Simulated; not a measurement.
# SiH2 (triplet): one geometry, many settings at scale of all distances = 0.888

Aim: run SiH2 (triplet) at one geometry under a spread of methods and options, and see what each costs and gives.

The runs use an electronic-structure code, Gaussian basis; the settings change from run to run.

17 further runs of the same task are left out: 10 that didn't finish, 7 set aside as unsound or not needed.

**1. The geometry**

The geometry derives from a PBE0/def2-TZVP stationary point (not a proven minimum). All distances are scaled together.

3 atoms, charge 0, spin multiplicity 3.

Atoms are counted from 1 here; the program's logs count them from 0.

Bond lengths: Si1–H2 1.320 Å, Si1–H3 1.320 Å. Angles: H2–Si1–H3 118.7°.

**2. NEVPT4(SD)(4,5)/6-31G***

The input, in.yaml:

```yaml
crystal:
  periodic: [false, false, false]
  atoms:
    - {symbol: Si, position_ang: [0.000000, -0.045057, 0.000000]}
    - {symbol: H, position_ang: [0.000000, 0.627739, -1.135196]}
    - {symbol: H, position_ang: [0.000000, 0.627738, 1.135196]}
basis:
  gaussian: {orbitals: "6-31G*"}
magnetization: {spin_polarized: false, initial_magnetization: 2}
correlation: {method: fic_nevpt4_sd, electrons: outside_noble_gas, active_space: {window: {electrons: 4, orbitals: 5}}}
```

The run is started by

```
$ dft run in.yaml --threads 1 --pin off --events-out ev --progress --plain --max-ram 2393MiB
```

The program printed:

```text
Functional definition: HF
  name "HF"
  cite "Fock, Z. Phys. 61, 126 (1930) doi:10.1007/BF01340294"
  parent pbe
  exchange = exact_x
  correlation = 0
229 factors; integrals over basis functions are off by at most 6.3e-4 eV
mean field evaluation 1: about -7889.8183 eV, gradient 8.2e0 eV
mean field evaluation 2: about -7889.8225 eV, gradient 8.2e0 eV
mean field evaluation 4: about -7890.4545 eV, gradient 4.3e-1 eV
mean field evaluation 8: about -7890.4567 eV, gradient 1.7e-4 eV
mean field -7890.45665707 eV, -289.9689338038 hartree, gradient 1.7e-6 eV, S^2 2.000000; 0 other end points of the search recorded, 0 dependent functions left out
reference -7890.45665707 eV, -289.9689338038 hartree; 9, 7 occupied and 14, 16 virtual orbitals, 229 factors
state -7890.91656087 eV, -289.9858349566 hartree
state -7890.91656087 eV, -289.9858349566 hartree; corrected -7892.35880678 eV, -290.0388365163 hartree
Total energy: -7892.35880678 eV, -290.0388365163 hartree
```

It took 0.57 s on 1 thread of Arm Neoverse V2, shared host.

From the report: 48 determinants; active occupations 1.98, 1.00, 1.00, 0.01, 0.01.

**3. MRCISD+Q(2,3)/def2-mTZVP**

The input, in.yaml:

```yaml
crystal:
  periodic: [false, false, false]
  atoms:
    - {symbol: Si, position_ang: [0.000000, -0.045057, 0.000000]}
    - {symbol: H, position_ang: [0.000000, 0.627739, -1.135196]}
    - {symbol: H, position_ang: [0.000000, 0.627738, 1.135196]}
basis:
  gaussian: {orbitals: def2-mTZVP}
magnetization: {spin_polarized: false, initial_magnetization: 2}
correlation: {method: fic_mrcisd_q, electrons: all, active_space: {window: {electrons: 2, orbitals: 3}}}
scf: {lower_state_search: full}
```

Launched as before.

The program printed:

```text
Functional definition: HF
  name "HF"
  cite "Fock, Z. Phys. 61, 126 (1930) doi:10.1007/BF01340294"
  parent pbe
  exchange = exact_x
  correlation = 0
255 factors; integrals over basis functions are off by at most 6.4e-4 eV
mean field evaluation 1: about -7890.2706 eV, gradient 8.4e0 eV
mean field evaluation 2: about -7890.2708 eV, gradient 8.4e0 eV
mean field evaluation 4: about -7890.9489 eV, gradient 4.7e-1 eV
mean field evaluation 8: about -7890.9504 eV, gradient 5.7e-6 eV
mean field evaluation 16: about -7890.7667 eV, gradient 4.1e0 eV
mean field evaluation 32: about -7890.9504 eV, gradient 1.3e-5 eV
mean field -7890.95040845 eV, -289.9870788324 hartree, gradient 7.0e-6 eV, S^2 2.000000; 4 other end points of the search recorded, 0 dependent functions left out
reference -7890.95040845 eV, -289.9870788324 hartree; 9, 7 occupied and 19, 21 virtual orbitals, 255 factors
state -7890.95040845 eV, -289.9870788324 hartree
contracted CI cycle   1: correlation 0.00000000 eV, 0.0000000000 hartree, residual 2.22e1 eV
contracted CI cycle   2: correlation -2.69004416 eV, -0.0988572995 hartree, residual 3.15e0 eV
contracted CI cycle   3: correlation -2.77812487 eV, -0.1020942059 hartree, residual 7.31e-1 eV
contracted CI cycle   4: correlation -2.78411930 eV, -0.1023144973 hartree, residual 1.85e-1 eV
contracted CI cycle   5: correlation -2.78454864 eV, -0.1023302749 hartree, residual 5.27e-2 eV
contracted CI cycle   6: correlation -2.78458241 eV, -0.1023315161 hartree, residual 1.53e-2 eV
contracted CI cycle   7: correlation -2.78458468 eV, -0.1023315995 hartree, residual 3.83e-3 eV
contracted CI cycle   8: correlation -2.78458481 eV, -0.1023316044 hartree, residual 9.48e-4 eV
state -7890.95040845 eV, -289.9870788324 hartree; corrected -7893.86010172 eV, -290.0940080876 hartree
WARN: 1 active orbitals are nearly empty or full. The corrections depend on them more than the energy does, and are more stable in an active space without them
Total energy: -7893.86010172 eV, -290.0940080876 hartree
```

Run time: 0.48 s. Hardware: 1 thread of Arm Neoverse V2, shared host.

From the report: 2 determinants; active occupations 1.00, 1.00, 0.00. The report marks this result as in doubt.

**4. CASCI(6,4)/cc-pVDZ**

The input, in.yaml:

```yaml
crystal:
  periodic: [false, false, false]
  atoms:
    - {symbol: Si, position_ang: [0.000000, -0.045057, 0.000000]}
    - {symbol: H, position_ang: [0.000000, 0.627739, -1.135196]}
    - {symbol: H, position_ang: [0.000000, 0.627738, 1.135196]}
basis:
  gaussian: {orbitals: cc-pVDZ}
magnetization: {spin_polarized: false, initial_magnetization: 2}
correlation: {active_space: {window: {electrons: 6, orbitals: 4}, fixed_orbitals: true, states: [{multiplicity: 3, weights: [1, 0.5, 1, 1]}], root: 1}}
```

Same command.

The program printed:

```text
Functional definition: HF
  name "HF"
  cite "Fock, Z. Phys. 61, 126 (1930) doi:10.1007/BF01340294"
  parent pbe
  exchange = exact_x
  correlation = 0
514 factors; integrals over basis functions are off by at most 1.7e-7 eV
mean field evaluation 1: about -7890.2509 eV, gradient 8.1e0 eV
mean field evaluation 2: about -7890.2525 eV, gradient 8.1e0 eV
mean field evaluation 4: about -7890.9230 eV, gradient 5.0e-1 eV
mean field evaluation 8: about -7890.9270 eV, gradient 3.5e-4 eV
mean field -7890.92703700 eV, -289.9862199474 hartree, gradient 9.4e-7 eV, S^2 2.000000; 0 other end points of the search recorded, 0 dependent functions left out
reference -7890.92703700 eV, -289.9862199474 hartree; 9, 7 occupied and 19, 21 virtual orbitals, 514 factors
state -7890.92703700 eV, -289.9862199474 hartree
state -7883.15301669 eV, -289.7005299705 hartree
state -7882.53284914 eV, -289.6777392334 hartree
state -7878.89625251 eV, -289.5440967719 hartree
Total energy: -7883.15301669 eV, -289.7005299705 hartree
```

Run time: 0.15 s. Hardware: 1 thread of Arm Neoverse V2, shared host.

From the report: 4 determinants; active occupations (of the averaged states) 1.71, 1.57, 1.43, 1.29.

**5. CCSDT on UHF/def2-SVP**

The input, in.yaml:

```yaml
crystal:
  periodic: [false, false, false]
  atoms:
    - {symbol: Si, position_ang: [0.000000, -0.045057, 0.000000]}
    - {symbol: H, position_ang: [0.000000, 0.627739, -1.135196]}
    - {symbol: H, position_ang: [0.000000, 0.627738, 1.135196]}
basis:
  gaussian: {orbitals: def2-SVP}
magnetization: {spin_polarized: true, initial_magnetization: 2}
correlation: {method: ccsdt, electrons: outside_noble_gas}
scf: {omitted_lower_state_checks: [cluster_reference]}
```

The command is unchanged.

The program printed:

```text
Functional definition: HF
  name "HF"
  cite "Fock, Z. Phys. 61, 126 (1930) doi:10.1007/BF01340294"
  parent pbe
  exchange = exact_x
  correlation = 0
these checks for a lower state are left out or cut short: cluster_reference
436 factors; integrals over basis functions are off by at most 1.4e-7 eV
mean field evaluation 1: about -7887.8186 eV, gradient 7.0e0 eV
mean field evaluation 2: about -7887.8188 eV, gradient 7.0e0 eV
mean field evaluation 4: about -7888.4707 eV, gradient 6.2e-1 eV
mean field evaluation 8: about -7888.4793 eV, gradient 1.0e-3 eV
mean field -7888.47932960 eV, -289.8962683594 hartree, gradient 1.8e-6 eV, S^2 2.006209; 0 other end points of the search recorded, 0 dependent functions left out
5 core orbitals not correlated: weight in the atoms' cores, before any rotation towards them, 1.000 or more for the frozen orbitals, at most 0.000 for the correlated occupied ones
reference -7888.47932960 eV, -289.8962683594 hartree; 4, 2 occupied and 19, 21 virtual orbitals, 436 factors
second order -1.94330925 eV of doubles, -0.00000000 eV of singles
cycle   1  -2.34524673 eV  change   -4.0e-1 eV  update   4.8e-2
cycle   2  -2.53447531 eV  change   -1.9e-1 eV  update   2.0e-2
cycle   3  -2.54725925 eV  change   -1.3e-2 eV  update   6.2e-3
cycle   4  -2.54883170 eV  change   -1.6e-3 eV  update   2.1e-3
cycle   5  -2.54775512 eV  change    1.1e-3 eV  update   7.3e-4
cycle   6  -2.54791107 eV  change   -1.6e-4 eV  update   2.1e-4
cycle   7  -2.54808451 eV  change   -1.7e-4 eV  update   6.8e-5
cycle   8  -2.54806266 eV  change    2.2e-5 eV  update   2.1e-5
cycle   9  -2.54804993 eV  change    1.3e-5 eV  update   7.2e-6
cycle  10  -2.54805335 eV  change   -3.4e-6 eV  update   2.2e-6
cycle  11  -2.54805341 eV  change   -5.8e-8 eV  update   7.4e-7
Total energy: -7891.02738301 eV, -289.9899075950 hartree
Checks for a lower state left out: cluster_reference
```

Wall time 0.75 s (1 thread of Arm Neoverse V2, shared host).

From the report: ⟨S²⟩ of the determinant 2.006 (pure triplet: 2.00); correlation -2.5481 eV; T1 0.013; largest double amplitude 0.05.

**6. NEVPT4(SD)(4,3)/cc-pVDZ**

The input, in.yaml:

```yaml
crystal:
  periodic: [false, false, false]
  atoms:
    - {symbol: Si, position_ang: [0.000000, -0.045057, 0.000000]}
    - {symbol: H, position_ang: [0.000000, 0.627739, -1.135196]}
    - {symbol: H, position_ang: [0.000000, 0.627738, 1.135196]}
basis:
  gaussian: {orbitals: cc-pVDZ}
magnetization: {spin_polarized: false, initial_magnetization: 2}
correlation: {method: fic_nevpt4_sd, electrons: valence, active_space: {window: {electrons: 4, orbitals: 3}}}
```

Launched as before.

The program printed:

```text
Functional definition: HF
  name "HF"
  cite "Fock, Z. Phys. 61, 126 (1930) doi:10.1007/BF01340294"
  parent pbe
  exchange = exact_x
  correlation = 0
271 factors; integrals over basis functions are off by at most 1.1e-3 eV
mean field evaluation 1: about -7890.2510 eV, gradient 8.1e0 eV
mean field evaluation 2: about -7890.2525 eV, gradient 8.1e0 eV
mean field evaluation 4: about -7890.9230 eV, gradient 5.0e-1 eV
mean field evaluation 8: about -7890.9270 eV, gradient 3.5e-4 eV
mean field -7890.92700035 eV, -289.9862186004 hartree, gradient 9.8e-7 eV, S^2 2.000000; 0 other end points of the search recorded, 0 dependent functions left out
reference -7890.92700035 eV, -289.9862186004 hartree; 9, 7 occupied and 19, 21 virtual orbitals, 271 factors
state -7890.92700035 eV, -289.9862186004 hartree
state -7890.92700035 eV, -289.9862186004 hartree; corrected -7893.48154498 eV, -290.0800963839 hartree
WARN: 1 active orbitals are nearly empty or full. The corrections depend on them more than the energy does, and are more stable in an active space without them
Total energy: -7893.48154498 eV, -290.0800963839 hartree
```

Wall time 1.3 s (1 thread of Arm Neoverse V2, shared host).

From the report: 2 determinants; active occupations 2.00, 1.00, 1.00. The report marks this result as in doubt.

[end of part 1 of 2]
